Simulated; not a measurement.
According to PBE (plane waves, PAW), Cu3Au in the Cu3Au type structure (Pm-3m) relaxes to a = 3.781 Å. Cu has 12 nearest neighbours from 2.67 Å (cuboctahedral); Au has 12 nearest neighbours from 2.67 Å (cuboctahedral). Its formation energy from the elements is -4.1 kJ/mol of atoms, with no fitted shifts.

Electronic character: metallic (no gap). Gap from PBE with spin–orbit coupling: none (metallic).

The bulk modulus is 141 GPa. The relaxed-ion elastic constants in GPa are C11 = 180, C12 = 123, C44 = 64.5. The elastic constants imply a Debye temperature near 278 K. The highest mode at Γ lies at 205 cm⁻¹. Bader charges are Cu +0.18, Au -0.53 e.

Measured, for comparison: a (Å) 3.750 [temperature not stated; as given in Niraj K. Nepal, Santosh Adhikari, Jefferson E. Bates et al., Physical review. B. (2019), arXiv:1905.09348] against 3.781; ΔH_f (eV/atom) -0.07 [room temperature; 320 K; as given in Niraj K. Nepal, Santosh Adhikari, Jefferson E. Bates et al., Physical review. B. (2019), arXiv:1905.09348] against -0.04. The calculation is for a static lattice.

The PBE relaxation kept the symmetry of its start; of distortions, only those at the zone centre were tested. No spin polarisation was allowed. As this level gives no gap, shear constants depend on the k-mesh and smearing (Fermi–Dirac, 0.1 eV here). As this level gives no gap, phonon frequencies hold no LO–TO term and depend on the k-mesh and smearing (Fermi–Dirac, 0.1 eV here). The references are the lowest solids computed at this level, not always the standard phases. Scalar-relativistic: spin–orbit coupling is off unless named, which matters more the heavier the elements.

Potentials: the later of the program's two PAW sets.
